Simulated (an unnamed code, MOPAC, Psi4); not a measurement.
System: hydrogen peroxide, H₂O₂, net charge 0, singlet state. SMILES: OO
Geometry from a B3LYP-D3(BJ)/def2-TZVP (unnamed code) optimisation:
```
O
H 1 0.9680
O 1 1.4504 2 100.54
H 3 0.9680 1 100.54 2 115.91
```
Charge 0, spin multiplicity 1.

PM7 beside other levels, property by property. Conventions: non-relativistic; each state is the SCF solution reached for its charge and spin; UHF or UKS for open shells; no dispersion term unless named; 6-311+G** with 5d; frozen cores in correlated levels; 6-31G* and kin with 6d, 5d where marked; no spin-orbit coupling; PM7 with its own dispersion and hydrogen-bond terms. Basis-set limits of correlation are two-point, X^-3; Hartree-Fock from the larger set. First-principles rows: single points at B3LYP-D3(BJ) geometries (unnamed code), with unscaled harmonic terms from B3LYP/6-31G* at its own minima, enthalpies of formation by atomisation with measured atoms. Semi-empirical rows: MOPAC heats of formation at their own minima for 298 K, the proton's as measured; differences of heats of formation at the shared geometry for vertical values; dipoles at the shared geometry. Anions need diffuse functions, which STO-3G, LANL2DZ, def2-SVP, cc-pVDZ and Pople sets without + lack.

Measured values: Active Thermochemical Tables 1.112 (ions: stationary electron), as tabulated in the package chemicals; Active Thermochemical Tables 1.112 (ions: stationary electron), as tabulated in the package chemicals; G2/97 table in ASE (Curtiss et al.); CCCBDB table in ASE; NIST CCCBDB, as tabulated in the package chemicals; they hold spin-orbit and core effects, anharmonicity. Coupled cluster (unnamed code) is a level with limits of its own, used here on species with T1 under 0.025 (0.045 for open shells) and stable references: CCSD(T)/CBS(cc-pVTZ,cc-pVQZ).

```json
[
 {"property": "deprotonation enthalpy (H-O bond) at 298 K, to [O-]O + H+ (kcal/mol)", "PM7 (MOPAC)": "383.3", "PM3 (MOPAC)": "382.4", "B3LYP/6-311+G** (unnamed code)": "373.4", "wB97X-D/6-31G* (Psi4)": "399.2", "to compare with": "376.2 measured"},
 {"property": "vertical ionisation energy to the doublet (eV)", "PM7 (MOPAC)": "10.86", "PM3 (MOPAC)": "11.74", "B3LYP/6-311+G** (unnamed code)": "11.66", "wB97X-D/6-31G* (Psi4)": "11.39", "to compare with": "11.70 measured"},
 {"property": "H-O bond dissociation enthalpy at 298 K, to [O]O (HO2) + H atom (kcal/mol)", "PM7 (MOPAC)": "85.5", "PM3 (MOPAC)": "90.2", "B3LYP/6-311+G** (unnamed code)": "82.6", "wB97X-D/6-31G* (Psi4)": "78.2", "to compare with": "87.4 measured"},
 {"property": "enthalpy of formation at 298 K (kcal/mol)", "PM7 (MOPAC)": "-30.2", "PM3 (MOPAC)": "-40.8", "B3LYP/6-311+G** (unnamed code)": "-26.0", "wB97X-D/6-31G* (Psi4)": "-22.6", "to compare with": "-32.4 measured"},
 {"property": "proton affinity at O (heteroatom site), enthalpy at 298 K, to O[OH2+] (kcal/mol)", "PM7 (MOPAC)": "163.3", "PM3 (MOPAC)": "150.0", "B3LYP/6-311+G** (unnamed code)": "157.9", "wB97X-D/6-31G* (Psi4)": "162.8", "to compare with": "159.6 coupled cluster"}
]
```

As the rows show:
- deprotonation enthalpy (H-O bond) at 298 K, to [O-]O + H+: PM7 lies 7.1 kcal/mol above the measured value.
- vertical ionisation energy to the doublet: PM7 lies 0.84 eV below the measured value.
- H-O bond dissociation enthalpy at 298 K, to [O]O (HO2) + H atom: PM7 lies 1.9 kcal/mol below the measured value.
- enthalpy of formation at 298 K: PM7 lies 2.2 kcal/mol above the measured value.
- proton affinity at O (heteroatom site), enthalpy at 298 K, to O[OH2+]: PM7 lies 3.7 kcal/mol above coupled cluster.

The properties are those with a value to compare with, at most eight drawn at random. No case is left out for the size of its miss. Left out are saddle points of the reference geometry, anions that the best level run finds unbound, excited spin states, species near biochemistry, cases with under five habitual levels, runs that failed or whose electronic state is in doubt, and table entries that another table contradicts.
